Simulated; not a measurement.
HfRh (CsCl type, Pm-3m), PBE in a plane-wave PAW code, all energies at zero smearing, with the estimated change up to a 700 eV cutoff added, with one set of potentials and settings (totals compare only within such a set). Cell of 2 atoms (1 Rh, 1 Hf): -22125.891 eV.

```
element                reference phase  E (eV/atom)
-------  -----------------------------  -----------
Rh          Fm-3m, 1 atoms in the cell   -6402.8911
Hf       P6_3/mmc, 2 atoms in the cell  -15721.3637
```

Formation energy per atom, worked out: (-22125.891 − 1×(-6402.8911) − 1×(-15721.3637))/2 = -0.818 eV/atom (-79 kJ per mol of atoms), at 0 K, without zero-point energy or fitted corrections.

Measured, for comparison: ΔH_f (eV/atom) -0.99 [room temperature; 298 K; as given in Amanda Wang, Ryan Kingsbury, Matthew McDermott et al., Scientific Reports (2021), doi:10.1038/s41598-021-94550-5] against -0.82. The calculation is for a static lattice.

The workflow started from an entry of the Crystallography Open Database (COD). Its standing as an ambient phase is unchecked. Symmetry was held in the PBE relaxation; its stability against distortions is not shown here. The run is not spin-polarised. The references are the lowest solids computed at this level, not always the standard phases. Scalar-relativistic: spin–orbit coupling is off unless named, which matters more the heavier the elements.

Potentials: the later of the program's two PAW sets.
